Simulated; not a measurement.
**SiH2O+ (doublet): inputs that go wrong**

2 inputs are run for SiH2O+ (doublet) as typed; the log has to tell whether the result can be used and what must change.

The runs use an electronic-structure code, Gaussian basis; the settings change from run to run.

30 further runs of the same task are left out: 6 for a known fault of the program, 8 that didn't finish, 16 set aside as unsound or not needed.

## Step 1: What is computed

The geometry is a PBE0/def2-TZVP stationary point (not a proven minimum) of the parent state, kept for this charge and spin.

4 atoms, charge 1, spin multiplicity 2.

Atoms are counted from 1 here; the program's logs count them from 0.

Bond lengths: Si1–O2 1.676 Å, Si1–H3 1.466 Å, Si1–H4 1.466 Å. Angles: O2–Si1–H3 114.7°, O2–Si1–H4 114.7°, H3–Si1–H4 130.6°.

## Step 2: Attempt 1

Contents of in.yaml:

```yaml
crystal:
  periodic: [false, false, false]
  atoms:
    - {symbol: Si, position_ang: [0.000000, 0.000000, 0.554993]}
    - {symbol: O, position_ang: [0.000000, 0.000000, -1.121434]}
    - {symbol: H, position_ang: [0.000000, 1.331946, 1.168229]}
    - {symbol: H, position_ang: [0.000000, -1.331946, 1.168229]}
basis:
  gaussian: {orbitals: cc-pVDZ, point_charges: [{charge: -1.00, position_ang: [3.870, -0.938, -0.447]}]}
total_charge: 1
magnetization: {spin_polarized: false, initial_magnetization: 1}
correlation: {method: sc_nevpt2, electrons: outside_noble_gas, active_space: {window: {electrons: 3, orbitals: 3}, places: [1, 2]}}
```

Command:

```bash
dft run in.yaml --threads 1 --pin off --events-out ev --progress --plain --max-ram 2393MiB
```

The program printed:

```text
Error: invalid value for `correlation.active_space`: name one of window, places and ras
```

Wall time 0.03 s (1 thread of Arm Neoverse V1, shared host).

**Diagnosis.** The run was refused. The active space is defined twice. Cure: keep one definition.

## Step 3: Attempt 2

Contents of in.yaml:

```yaml
crystal:
  periodic: [false, false, false]
  atoms:
    - {symbol: Si, position_ang: [0.300000, 0.000000, -1.071434]}
    - {symbol: O, position_ang: [0.000000, 0.000000, -1.121434]}
    - {symbol: H, position_ang: [0.000000, 1.331946, 1.168229]}
    - {symbol: H, position_ang: [0.000000, -1.331946, 1.168229]}
basis:
  gaussian: {orbitals: STO-3G}
total_charge: 1
magnetization: {spin_polarized: false, initial_magnetization: 1}
hamiltonian: {pseudopotentials: {relativity: none}}
correlation: {active_space: {window: {electrons: 9, orbitals: 7}}}
output: {forces: true}
```

The command is unchanged.

The program printed, cut to the lines that bear on the results:

```text
Functional definition: HF
  name "HF"
  cite "Fock, Z. Phys. 61, 126 (1930) doi:10.1007/BF01340294"
  parent pbe
[...]
205 factors; integrals over basis functions are off by at most 1.5e-5 eV
[...]
mean field -8506.88393235 eV, -312.6222183407 hartree, gradient 4.9e-6 eV, S^2 0.750000; 6 other end points of the search recorded, 0 dependent functions left out
reference -8506.88393235 eV, -312.6222183407 hartree; 12, 11 occupied and 4, 5 virtual orbitals, 205 factors
state -8510.11567201 eV, -312.7409825829 hartree
[...]
Total energy: -8510.11567201 eV, -312.7409825829 hartree
Atom 0 at     0.300000     0.000000    -1.071434 Å, force  9963.177106    -0.000000  1662.906937 eV/Å
Atom 1 at     0.000000     0.000000    -1.121434 Å, force -9963.488603     0.000000 -1660.972164 eV/Å
Atom 2 at     0.000000     1.331946     1.168229 Å, force     0.155749    -0.623215    -0.967386 eV/Å
Atom 3 at     0.000000    -1.331946     1.168229 Å, force     0.155749     0.623215    -0.967386 eV/Å
Dipole moment:    -0.230759    -0.000000    -0.069545 e Å
```

Wall time 1.6 s (1 thread of Arm Neoverse V1, shared host).

**Diagnosis.** The run converged, which proves nothing about the input. One atom lies on top of another. The shortest distance is 0.30 Å, against 1.47 Å in the geometry of step 1. Its energy belongs to another geometry. Cure: restore its position.

## Step 4: Summary

| attempt | level | ended | cause | time |
| --- | --- | --- | --- | --- |
| 1 | NEVPT2(3,3)/cc-pVDZ | refused | the active space is defined twice | 0.03 s |
| 2 | CASSCF(9,7)/STO-3G | converged | one atom lies on top of another | 1.6 s |

1 refused, 1 converged. The input that converges on a wrong geometry or spin is the dangerous one: no error points at it, so geometry and ⟨S²⟩ have to be checked.
